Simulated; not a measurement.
C2H4ClF, closed shell: a nudged elastic band.

The input file, in.yaml:

```yaml
crystal:
  periodic: [false, false, false]
  atoms:
    - {symbol: Cl, position_ang: [0.292666, -2.037094, 0.332662]}
    - {symbol: C, position_ang: [-0.177709, -0.504996, -0.448936]}
    - {symbol: H, position_ang: [0.303092, -0.511135, -1.428145]}
    - {symbol: F, position_ang: [-1.525967, -0.519112, -0.647148]}
    - {symbol: C, position_ang: [0.207496, 0.673167, 0.394485]}
    - {symbol: H, position_ang: [-0.107204, 1.590413, -0.108032]}
    - {symbol: H, position_ang: [1.287694, 0.697339, 0.537298]}
    - {symbol: H, position_ang: [-0.280068, 0.611519, 1.367817]}
basis:
  gaussian: {orbitals: def2-SVP}
hamiltonian: {xc: pbe0, dispersion: d4}
neb:
  images: 5
  climbing: true
  max_iterations: 40
  initial_path: idpp
  final_atoms:
    - {symbol: Cl, position_ang: [0.132951, -1.982034, 2.073601]}
    - {symbol: C, position_ang: [-0.151261, 0.119340, -1.018410]}
    - {symbol: H, position_ang: [0.546319, -0.442678, -1.630149]}
    - {symbol: F, position_ang: [-1.414973, -0.079377, -1.384350]}
    - {symbol: C, position_ang: [0.175299, 0.914173, -0.015710]}
    - {symbol: H, position_ang: [-0.576135, 1.454418, 0.546157]}
    - {symbol: H, position_ang: [1.219304, 1.051050, 0.230747]}
    - {symbol: H, position_ang: [0.068498, -1.034792, 1.198113]}
```

Launched with

```bash
dft run in.yaml --threads 2 --pin off --events-out ev --progress --plain --max-ram 4352MiB
```

What the program printed:

```
Functional definition: PBE0
  name "PBE0"
  cite "Adamo & Barone, J. Chem. Phys. 110, 6158 (1999) doi:10.1063/1.478522"
  cite "Perdew, Burke & Ernzerhof, Phys. Rev. Lett. 77, 3865 (1996) doi:10.1103/PhysRevLett.77.3865"
  parent pbe
  parameter a = 0.25
  parameter kappa = 0.804
  parameter beta = 0.06672455060314922
  exchange = (1 - a)*pbe_x(kappa = kappa, mu = beta*pi^2/3) + a*exact_x
  correlation = pbe_c(beta = beta)
861 factors; integrals over basis functions are off by at most 3.2e-4 eV
mean field evaluation 1: about -17358.9059 eV, gradient 3.7e1 eV
mean field evaluation 2: about -17358.6837 eV, gradient 3.8e1 eV
mean field evaluation 4: about -17361.9374 eV, gradient 1.3e0 eV
mean field evaluation 8: about -17361.9688 eV, gradient 5.0e-2 eV
mean field -17361.96876994 eV, -638.0405839302 hartree, gradient 2.9e-5 eV, S^2 0.000000; 0 other end points of the search recorded, 0 dependent functions left out
the calculation of the forces begins
reference -17361.96878993 eV, -638.0405846649 hartree; 21, 21 occupied and 59, 59 virtual orbitals, 861 factors
860 factors; integrals over basis functions are off by at most 5.1e-4 eV
mean field evaluation 16: about -17357.3455 eV, gradient 3.7e1 eV
mean field -17360.93193709 eV, -638.0024810258 hartree, gradient 1.3e-5 eV, S^2 0.000000; 0 other end points of the search recorded, 0 dependent functions left out
the calculation of the forces begins
reference -17360.93195796 eV, -638.0024817927 hartree; 21, 21 occupied and 59, 59 virtual orbitals, 860 factors
WARN: NEB end point (image 0): max|allowed force component| = 5.062e-1 eV/Å (the criterion of neb.relax_end_points is 1.000e-2). That is over neb.f_tol: it is no minimum, so the barrier can be far off. Relax it first
WARN: NEB end point (image 6): max|allowed force component| = 7.352e-1 eV/Å (the criterion of neb.relax_end_points is 1.000e-2). That is over neb.f_tol: it is no minimum, so the barrier can be far off. Relax it first
861 factors; integrals over basis functions are off by at most 5.5e-4 eV
mean field evaluation 32: about -17360.7894 eV, gradient 3.4e0 eV
mean field -17360.84518664 eV, -637.9992930054 hartree, gradient 4.6e-5 eV, S^2 0.000000; 0 other end points of the search recorded, 0 dependent functions left out
the calculation of the forces begins
reference -17360.84520658 eV, -637.9992937382 hartree; 21, 21 occupied and 59, 59 virtual orbitals, 861 factors
861 factors; integrals over basis functions are off by at most 8.9e-4 eV
mean field -17358.79720113 eV, -637.9240309263 hartree, gradient 1.0e-5 eV, S^2 0.000000; 0 other end points of the search recorded, 0 dependent functions left out
the calculation of the forces begins
reference -17358.79722113 eV, -637.9240316611 hartree; 21, 21 occupied and 59, 59 virtual orbitals, 861 factors
861 factors; integrals over basis functions are off by at most 9.0e-4 eV
mean field evaluation 64: about -17357.8811 eV, gradient 2.7e0 eV
mean field -17357.93023960 eV, -637.8921706774 hartree, gradient 3.0e-5 eV, S^2 0.000000; 0 other end points of the search recorded, 0 dependent functions left out
the calculation of the forces begins
reference -17357.93025976 eV, -637.8921714185 hartree; 21, 21 occupied and 59, 59 virtual orbitals, 861 factors
863 factors; integrals over basis functions are off by at most 1.3e-3 eV
mean field -17359.07278486 eV, -637.9341584414 hartree, gradient 2.3e-5 eV, S^2 0.000000; 0 other end points of the search recorded, 0 dependent functions left out
the calculation of the forces begins
reference -17359.07280567 eV, -637.9341592062 hartree; 21, 21 occupied and 59, 59 virtual orbitals, 863 factors
864 factors; integrals over basis functions are off by at most 5.9e-4 eV
mean field evaluation 96: about -17360.1054 eV, gradient 8.7e0 eV
mean field -17360.32870649 eV, -637.9803127101 hartree, gradient 2.0e-5 eV, S^2 0.000000; 0 other end points of the search recorded, 0 dependent functions left out
the calculation of the forces begins
reference -17360.32872745 eV, -637.9803134803 hartree; 21, 21 occupied and 59, 59 virtual orbitals, 864 factors
NEB iter   1: max|band force component| = 4.357e0 eV/Å  barrier→ = 4.0334 eV  barrier← = 2.9811 eV  Δτ_max = 0.2000 Å  (183 SCF iters)
NEB iter   2: max|band force component| = 2.894e0 eV/Å  barrier→ = 2.8915 eV  barrier← = 1.8392 eV  Δτ_max = 0.2000 Å  (151 SCF iters)
NEB iter   3: max|band force component| = 6.337e0 eV/Å  barrier→ = 2.6725 eV  barrier← = 1.6201 eV  Δτ_max = 0.0989 Å  (154 SCF iters)
NEB iter   4: max|band force component| = 1.030e0 eV/Å  barrier→ = 2.5395 eV  barrier← = 1.4872 eV  Δτ_max = 0.2000 Å  (146 SCF iters)
NEB iter   5: max|band force component| = 1.237e0 eV/Å  barrier→ = 2.5097 eV  barrier← = 1.4574 eV  Δτ_max = 0.1011 Å  (152 SCF iters)
NEB iter   6: max|band force component| = 1.013e0 eV/Å  barrier→ = 2.3608 eV  barrier← = 1.3085 eV  Δτ_max = 0.1000 Å  (145 SCF iters)
NEB iter   7: max|band force component| = 1.504e0 eV/Å  barrier→ = 2.0733 eV  barrier← = 1.0210 eV  Δτ_max = 0.0502 Å  (145 SCF iters)
NEB iter   8: max|band force component| = 1.021e0 eV/Å  barrier→ = 1.9408 eV  barrier← = 0.8885 eV  Δτ_max = 0.0990 Å  (138 SCF iters)
NEB iter   9: max|band force component| = 1.637e0 eV/Å  barrier→ = 1.6959 eV  barrier← = 0.6436 eV  CI = image 4  Δτ_max = 0.1999 Å  (139 SCF iters)
NEB iter  10: max|band force component| = 1.492e0 eV/Å  barrier→ = 1.7411 eV  barrier← = 0.6888 eV  CI = image 4  Δτ_max = 0.2000 Å  (137 SCF iters)
NEB iter  11: max|band force component| = 1.835e0 eV/Å  barrier→ = 1.9967 eV  barrier← = 0.9444 eV  CI = image 4  Δτ_max = 0.1969 Å  (142 SCF iters)
NEB iter  12: max|band force component| = 2.960e0 eV/Å  barrier→ = 2.6803 eV  barrier← = 1.6280 eV  CI = image 4  Δτ_max = 0.1986 Å  (151 SCF iters)
NEB iter  13: max|band force component| = 2.340e0 eV/Å  barrier→ = 2.6183 eV  barrier← = 1.5660 eV  CI = image 4  Δτ_max = 0.2000 Å  (146 SCF iters)
NEB iter  14: max|band force component| = 1.448e0 eV/Å  barrier→ = 2.7477 eV  barrier← = 1.6954 eV  CI = image 4  Δτ_max = 0.2000 Å  (150 SCF iters)
NEB iter  15: max|band force component| = 9.289e-1 eV/Å  barrier→ = 2.5853 eV  barrier← = 1.5330 eV  CI = image 4  Δτ_max = 0.1587 Å  (147 SCF iters)
NEB iter  16: max|band force component| = 5.003e-1 eV/Å  barrier→ = 2.4957 eV  barrier← = 1.4434 eV  CI = image 4  Δτ_max = 0.0758 Å  (140 SCF iters)
NEB iter  17: max|band force component| = 8.096e-1 eV/Å  barrier→ = 2.4743 eV  barrier← = 1.4220 eV  CI = image 4  Δτ_max = 0.0381 Å  (148 SCF iters)
NEB iter  18: max|band force component| = 6.167e-1 eV/Å  barrier→ = 2.4715 eV  barrier← = 1.4192 eV  CI = image 4  Δτ_max = 0.0762 Å  (138 SCF iters)
NEB iter  19: max|band force component| = 4.037e-1 eV/Å  barrier→ = 2.4697 eV  barrier← = 1.4174 eV  CI = image 4  Δτ_max = 0.0266 Å  (143 SCF iters)
NEB iter  20: max|band force component| = 4.014e-1 eV/Å  barrier→ = 2.4700 eV  barrier← = 1.4177 eV  CI = image 4  Δτ_max = 0.0096 Å  (128 SCF iters)
NEB iter  21: max|band force component| = 3.882e-1 eV/Å  barrier→ = 2.4697 eV  barrier← = 1.4174 eV  CI = image 4  Δτ_max = 0.0031 Å  (112 SCF iters)
NEB iter  22: max|band force component| = 3.886e-1 eV/Å  barrier→ = 2.4696 eV  barrier← = 1.4173 eV  CI = image 4  Δτ_max = 0.1517 Å  (101 SCF iters)
NEB iter  23: max|band force component| = 4.384e-1 eV/Å  barrier→ = 2.4696 eV  barrier← = 1.4173 eV  CI = image 4  Δτ_max = 0.1515 Å  (122 SCF iters)
NEB iter  24: max|band force component| = 3.906e-1 eV/Å  barrier→ = 2.4696 eV  barrier← = 1.4173 eV  CI = image 4  Δτ_max = 0.1958 Å  (125 SCF iters)
NEB iter  25: max|band force component| = 2.675e-1 eV/Å  barrier→ = 2.4696 eV  barrier← = 1.4173 eV  CI = image 4  Δτ_max = 0.2000 Å  (123 SCF iters)
NEB iter  26: max|band force component| = 3.965e-1 eV/Å  barrier→ = 2.4696 eV  barrier← = 1.4173 eV  CI = image 4  Δτ_max = 0.0212 Å  (123 SCF iters)
NEB iter  27: max|band force component| = 3.787e-1 eV/Å  barrier→ = 2.4696 eV  barrier← = 1.4173 eV  CI = image 4  Δτ_max = 0.0058 Å  (112 SCF iters)
NEB iter  28: max|band force component| = 3.839e-1 eV/Å  barrier→ = 2.4696 eV  barrier← = 1.4173 eV  CI = image 4  Δτ_max = 0.1987 Å  (101 SCF iters)
NEB iter  29: max|band force component| = 5.589e-1 eV/Å  barrier→ = 2.4696 eV  barrier← = 1.4173 eV  CI = image 4  Δτ_max = 0.1980 Å  (118 SCF iters)
NEB iter  30: max|band force component| = 3.871e-1 eV/Å  barrier→ = 2.4696 eV  barrier← = 1.4173 eV  CI = image 4  Δτ_max = 0.1989 Å  (116 SCF iters)
NEB iter  31: max|band force component| = 4.325e-1 eV/Å  barrier→ = 2.4696 eV  barrier← = 1.4173 eV  CI = image 4  Δτ_max = 0.1971 Å  (114 SCF iters)
NEB iter  32: max|band force component| = 3.896e-1 eV/Å  barrier→ = 2.4696 eV  barrier← = 1.4173 eV  CI = image 4  Δτ_max = 0.1989 Å  (112 SCF iters)
NEB iter  33: max|band force component| = 4.039e-1 eV/Å  barrier→ = 2.4696 eV  barrier← = 1.4173 eV  CI = image 4  Δτ_max = 0.1972 Å  (113 SCF iters)
NEB iter  34: max|band force component| = 3.896e-1 eV/Å  barrier→ = 2.4696 eV  barrier← = 1.4173 eV  CI = image 4  Δτ_max = 0.1988 Å  (113 SCF iters)
NEB iter  35: max|band force component| = 3.978e-1 eV/Å  barrier→ = 2.4696 eV  barrier← = 1.4173 eV  CI = image 4  Δτ_max = 0.1949 Å  (113 SCF iters)
NEB iter  36: max|band force component| = 3.671e-1 eV/Å  barrier→ = 2.4696 eV  barrier← = 1.4173 eV  CI = image 4  Δτ_max = 0.0210 Å  (115 SCF iters)
NEB iter  37: max|band force component| = 3.834e-1 eV/Å  barrier→ = 2.4696 eV  barrier← = 1.4173 eV  CI = image 4  Δτ_max = 0.2000 Å  (109 SCF iters)
NEB iter  38: max|band force component| = 3.227e-1 eV/Å  barrier→ = 2.4696 eV  barrier← = 1.4173 eV  CI = image 4  Δτ_max = 0.1833 Å  (111 SCF iters)
NEB iter  39: max|band force component| = 3.686e-1 eV/Å  barrier→ = 2.4696 eV  barrier← = 1.4173 eV  CI = image 4  Δτ_max = 0.0426 Å  (115 SCF iters)
NEB iter  40: max|band force component| = 3.636e-1 eV/Å  barrier→ = 2.4696 eV  barrier← = 1.4173 eV  CI = image 4  Δτ_max = 0.0229 Å  (109 SCF iters)
Error: NEB band did not converge after 40 iterations: max|band force component| = 3.64e-1 eV/Å (threshold 5.0e-2); raise `neb.max_iterations` in a new run, which can start from the last band evaluated (`neb.initial_path`, with `crystal.atoms` and `neb.final_atoms` set to its first and last images), add images, or start from endpoints closer to local minima. Where this run's directory can be resumed (`checkpoint.write`), a resume goes on for up to `neb.max_iterations` more; to start a new run from the last band, take its images' positions from the `neb_iteration` event of iteration 40 (`data.images[].positions_ang`), in the event stream of the run that computed that iteration (not this run's, if it was resumed behind it). With `checkpoint.write`, `steps/00-neb/state/checkpoint.json` in the run directory holds the last saved band, under `neb.evaluated.images[].positions_ang` (a band under a hybrid functional on support functions is neither saved nor resumed: `neb.initial_path` says where its path is): check the last entry of `neb.iterations` there, which is earlier than 40 if that iteration was not saved or its write failed. If the band's step has no `state` directory and holds `state.next`, a write was cut short, and the file is under `state.next` instead (behind a loss of power it can be under `state.prev`)
a run's events are kept only if it was started with --events-out <file>, and are in that file

[the SCF lines of later steps are left out]
```

Hardware: 2 CPU threads of an Arm Neoverse N1, shared host. Wall time about 7.3 min.


The run did not converge within its limit.